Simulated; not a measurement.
**CH₂Mg (triplet): one geometry, many settings at distance C1–Mg2 = 2.414 Å**

What do other methods and options give for CH₂Mg (triplet) at this geometry, and how long do they take?

The runs use an electronic-structure code, Gaussian basis; the settings change from run to run.

32 further runs of the same task are left out: 16 for a known fault of the program, 13 that didn't finish, 3 set aside as unsound or not needed. Runs told in other sessions of the task aren't counted.

### Step 1. The system

The geometry derives from a PBE0/def2-TZVP stationary point (not a proven minimum). One bond is set to the value named and the two fragments are kept rigid.

4 atoms, charge 0, spin multiplicity 3.

Atoms are counted from 1 here; the program's logs count them from 0.

Bond lengths: C1–Mg2 2.414 Å, C1–H3 1.089 Å, Mg2–H4 1.696 Å. Angles: Mg2–C1–H3 180.0°, C1–Mg2–H4 180.0°.

### Step 2. BCCD(T) on ROHF/6-31G

The input, in.yaml:

```yaml
crystal:
  periodic: [false, false, false]
  atoms:
    - {symbol: C, position_ang: [0.000000, 0.000000, 1.358914]}
    - {symbol: Mg, position_ang: [0.000000, 0.000000, -1.055086]}
    - {symbol: H, position_ang: [0.000000, 0.000000, 2.447699]}
    - {symbol: H, position_ang: [0.000000, 0.000000, -2.751528]}
basis:
  gaussian: {orbitals: 6-31G}
magnetization: {spin_polarized: false, initial_magnetization: 2}
correlation: {method: bccd_t, electrons: outside_noble_gas}
scf: {lower_state_search: off}
```

Started as:

```
dft run in.yaml --threads 1 --pin off --events-out ev --progress --plain --max-ram 2393MiB
```

The program printed, shortened:

```text
Functional definition: HF
  name "HF"
  cite "Fock, Z. Phys. 61, 126 (1930) doi:10.1007/BF01340294"
  parent pbe
[...]
323 factors; integrals over basis functions are off by at most 2.7e-4 eV
[...]
mean field -6489.14421114 eV, -238.4716512596 hartree, gradient 9.2e-7 eV, S^2 2.000000; 0 other end points of the search recorded, 0 dependent functions left out
6 core orbitals not correlated: weight in the atoms' cores, before any rotation towards them, 1.000 or more for the frozen orbitals, at most 0.000 for the correlated occupied ones
reference -6489.14421114 eV, -238.4716512596 hartree; 5, 3 occupied and 15, 17 virtual orbitals, 323 factors
second order -1.95544513 eV of doubles, -0.10220750 eV of singles
cycle   1  -2.51769647 eV  change   -4.6e-1 eV  update   7.0e-2
[...]
cycle  12  -2.74747985 eV  change   -8.8e-6 eV  update   8.7e-6
perturbative correction -0.05202738 eV, -0.0019119711 hartree
Total energy: -6491.94371838 eV, -238.5745312531 hartree
Checks for a lower state left out: stability, starts, cluster_reference, orbital_swaps, neighbouring_geometries, increment
```

It took 0.57 s on 1 thread of Arm Neoverse V1, shared host.

From the report: correlation -2.7995 eV; largest double amplitude 0.05.

### Step 3. NEVPT2(4,4)/6-31G

Edit in.yaml of step 2 so:

```diff
@@ -10,3 +10,4 @@
 magnetization: {spin_polarized: false, initial_magnetization: 2}
-correlation: {method: bccd_t, electrons: outside_noble_gas}
+hamiltonian: {pseudopotentials: {relativity: none}}
+correlation: {method: sc_nevpt2, electrons: outside_noble_gas, active_space: {window: {electrons: 4, orbitals: 4}}}
 scf: {lower_state_search: off}
```

Launched as before.

The program printed, shortened:

```text
Functional definition: HF
  name "HF"
  cite "Fock, Z. Phys. 61, 126 (1930) doi:10.1007/BF01340294"
  parent pbe
[...]
323 factors; integrals over basis functions are off by at most 2.7e-4 eV
[...]
mean field -6489.14421114 eV, -238.4716512596 hartree, gradient 9.2e-7 eV, S^2 2.000000; 0 other end points of the search recorded, 0 dependent functions left out
reference -6489.14421114 eV, -238.4716512596 hartree; 11, 9 occupied and 15, 17 virtual orbitals, 323 factors
state -6489.59887384 eV, -238.4883598054 hartree
state -6489.59887384 eV, -238.4883598054 hartree; corrected -6491.29714416 eV, -238.5507700887 hartree
Total energy: -6491.29714416 eV, -238.5507700887 hartree
Checks for a lower state left out: stability, starts, cluster_reference, orbital_swaps, neighbouring_geometries, increment
```

It took 0.36 s on 1 thread of Arm Neoverse V1, shared host.

From the report: 10 determinants; active occupations 1.96, 1.00, 1.00, 0.04.

### Step 4. NEVPT2(2,8)/def2-SVP

The input, in.yaml:

```yaml
crystal:
  periodic: [false, false, false]
  atoms:
    - {symbol: C, position_ang: [0.000000, 0.000000, 1.358914]}
    - {symbol: Mg, position_ang: [0.000000, 0.000000, -1.055086]}
    - {symbol: H, position_ang: [0.000000, 0.000000, 2.447699]}
    - {symbol: H, position_ang: [0.000000, 0.000000, -2.751528]}
basis:
  gaussian: {orbitals: def2-SVP}
magnetization: {spin_polarized: false, initial_magnetization: 2}
correlation: {method: sc_nevpt2, electrons: outside_noble_gas, active_space: {window: {electrons: 2, orbitals: 8}}}
```

The command is unchanged.

The program printed:

```text
Functional definition: HF
  name "HF"
  cite "Fock, Z. Phys. 61, 126 (1930) doi:10.1007/BF01340294"
  parent pbe
  exchange = exact_x
  correlation = 0
394 factors; integrals over basis functions are off by at most 6.5e-4 eV
mean field evaluation 1: about -6486.2070 eV, gradient 1.3e1 eV
mean field evaluation 2: about -6486.2405 eV, gradient 1.3e1 eV
mean field evaluation 4: about -6487.1441 eV, gradient 2.8e0 eV
mean field evaluation 8: about -6487.1905 eV, gradient 2.8e-1 eV
mean field evaluation 16: about -6487.1917 eV, gradient 1.2e-6 eV
mean field -6487.19171513 eV, -238.3998983545 hartree, gradient 1.2e-6 eV, S^2 2.000000; 0 other end points of the search recorded, 0 dependent functions left out
reference -6487.19171513 eV, -238.3998983545 hartree; 11, 9 occupied and 31, 33 virtual orbitals, 394 factors
state -6487.40766341 eV, -238.4078343073 hartree
state -6487.40766341 eV, -238.4078343073 hartree; corrected -6490.72980552 eV, -238.5299207784 hartree
Total energy: -6490.72980552 eV, -238.5299207784 hartree
```

Run time: 2.6 s. Hardware: 1 thread of Arm Neoverse V1, shared host.

From the report: 20 determinants; active occupations 0.99, 0.99, 0.00, 0.00, 0.00, 0.00, 0.00, 0.00.

### Step 5. MP2 on ROHF/6-31G

Edit in.yaml of step 4 so:

```diff
@@ -8,4 +8,4 @@
 basis:
-  gaussian: {orbitals: def2-SVP}
+  gaussian: {orbitals: 6-31G}
 magnetization: {spin_polarized: false, initial_magnetization: 2}
-correlation: {method: sc_nevpt2, electrons: outside_noble_gas, active_space: {window: {electrons: 2, orbitals: 8}}}
+correlation: {method: mp2, electrons: all}
```

The command is unchanged.

The program printed:

```text
Functional definition: HF
  name "HF"
  cite "Fock, Z. Phys. 61, 126 (1930) doi:10.1007/BF01340294"
  parent pbe
  exchange = exact_x
  correlation = 0
323 factors; integrals over basis functions are off by at most 2.7e-4 eV
mean field evaluation 1: about -6488.2813 eV, gradient 1.2e1 eV
mean field evaluation 2: about -6488.2982 eV, gradient 1.2e1 eV
mean field evaluation 4: about -6489.0949 eV, gradient 2.7e0 eV
mean field evaluation 8: about -6489.1442 eV, gradient 6.4e-2 eV
mean field -6489.14421114 eV, -238.4716512596 hartree, gradient 9.2e-7 eV, S^2 2.000000; 0 other end points of the search recorded, 0 dependent functions left out
mean field evaluation 16: about -6489.2333 eV, gradient 3.3e0 eV
reference -6489.14421114 eV, -238.4716512596 hartree; 11, 9 occupied and 15, 17 virtual orbitals, 323 factors
second order -2.06948565 eV of doubles, -0.10302861 eV of singles
Total energy: -6491.31672540 eV, -238.5514896859 hartree
```

It took 0.21 s on 1 thread of Arm Neoverse V1, shared host.

### Step 6. CASSCF(14,8)/6-31G

Edit in.yaml of step 5 so:

```diff
@@ -10,2 +10,4 @@
 magnetization: {spin_polarized: false, initial_magnetization: 2}
-correlation: {method: mp2, electrons: all}
+correlation: {active_space: {window: {electrons: 14, orbitals: 8}, states: [{multiplicity: 3, weights: [1, 1]}]}}
+accuracy: high
+scf: {lower_state_search: off}
```

Launched as before.

The program printed:

```text
Functional definition: HF
  name "HF"
  cite "Fock, Z. Phys. 61, 126 (1930) doi:10.1007/BF01340294"
  parent pbe
  exchange = exact_x
  correlation = 0
these checks for a lower state are left out or cut short: stability, starts, cluster_reference, orbital_swaps, neighbouring_geometries, increment
575 factors; integrals over basis functions are off by at most 3.5e-9 eV
mean field evaluation 1: about -6488.2811 eV, gradient 1.2e1 eV
mean field evaluation 2: about -6488.2983 eV, gradient 1.2e1 eV
mean field evaluation 4: about -6489.0950 eV, gradient 2.7e0 eV
mean field evaluation 8: about -6489.1443 eV, gradient 6.4e-2 eV
mean field -6489.14431553 eV, -238.4716550957 hartree, gradient 1.5e-8 eV, S^2 2.000000; 0 other end points of the search recorded, 0 dependent functions left out
reference -6489.14431553 eV, -238.4716550957 hartree; 11, 9 occupied and 15, 17 virtual orbitals, 575 factors
state -6489.05799376 eV, -238.4684828292 hartree
state -6484.19612080 eV, -238.2898122935 hartree
Total energy: -6486.62705728 eV, -238.3791475614 hartree
Checks for a lower state left out: stability, starts, cluster_reference, orbital_swaps, neighbouring_geometries, increment
```

Run time: 0.39 s. Hardware: 1 thread of Arm Neoverse V1, shared host.

From the report: 64 determinants; active occupations (of the averaged states) 2.00, 2.00, 2.00, 2.00, 2.00, 1.50, 1.50, 1.00.

### Step 7. CISD/x2c-TZVPPall

Edit in.yaml of step 6 so:

```diff
@@ -8,6 +8,6 @@
 basis:
-  gaussian: {orbitals: 6-31G}
+  gaussian: {orbitals: x2c-TZVPPall}
 magnetization: {spin_polarized: false, initial_magnetization: 2}
-correlation: {active_space: {window: {electrons: 14, orbitals: 8}, states: [{multiplicity: 3, weights: [1, 1]}]}}
-accuracy: high
+hamiltonian: {pseudopotentials: {relativity: none}}
+correlation: {active_space: {ras: {orbitals: [3, 2, 80], electrons: 8, max_holes: 2, max_particles: 2}, fixed_orbitals: true}}
 scf: {lower_state_search: off}
```

Same command.

The program printed, shortened:

```text
Functional definition: HF
  name "HF"
  cite "Fock, Z. Phys. 61, 126 (1930) doi:10.1007/BF01340294"
  parent pbe
[...]
616 factors; integrals over basis functions are off by at most 1.9e-3 eV
[...]
mean field -6489.30952793 eV, -238.4777265394 hartree, gradient 1.5e-6 eV, S^2 2.000000; 0 other end points of the search recorded, 0 dependent functions left out
reference -6489.30952793 eV, -238.4777265394 hartree; 11, 9 occupied and 80, 82 virtual orbitals, 616 factors
state -6494.15774763 eV, -238.6558953271 hartree
WARN: the results are in doubt because the basis set is contracted for relativity, which is off
Total energy: -6494.15774763 eV, -238.6558953271 hartree
In doubt: the basis set is contracted for relativity, which is off
Checks for a lower state left out: stability, starts, cluster_reference, orbital_swaps, neighbouring_geometries, increment
```

Run time: 12 s. Hardware: 1 thread of Arm Neoverse V1, shared host; peak memory 0.29 GiB.

From the report: 137,906 determinants. Mind the lines of doubt at the end of the log.

### Step 8. The runs in one table

Where basis and cores are those of an earlier FCI/6-31G run (-6491.9676 eV), and the records show the same count of frozen orbitals and kind of state, the miss against it is given; a blank cell means that this couldn't be shown. † marks a result that the program doubts.

| level | correlated | functions | energy (eV) | from FCI (meV) | time |
| --- | --- | --- | --- | --- | --- |
| BCCD(T) on ROHF/6-31G | outside noble gas | 26 | -6491.9437 | 23.8 | 0.57 s |
| NEVPT2(4,4)/6-31G | outside noble gas | 26 | -6491.2971 |  | 0.36 s |
| NEVPT2(2,8)/def2-SVP | outside noble gas | 42 | -6490.7298 |  | 2.6 s |
| MP2 on ROHF/6-31G | all | 26 | -6491.3167 |  | 0.21 s |
| CASSCF(14,8)/6-31G (mean of several states) |  | 26 | -6486.6271 |  | 0.39 s |
| CISD/x2c-TZVPPall † | outside noble gas | 91 | -6494.1577 |  | 12 s |

### Step 9. What came out

| quantity | value |
| --- | --- |
| runs | 6 |
| quickest | MP2 on ROHF/6-31G, 0.21 s |
| slowest | CISD/x2c-TZVPPall †, 12 s |

Total energies in different bases, with other cores or another treatment of relativity can't be set against each other. CISD/x2c-TZVPPall † took 55 times as long as MP2 on ROHF/6-31G; the jobs differ in more than the method.
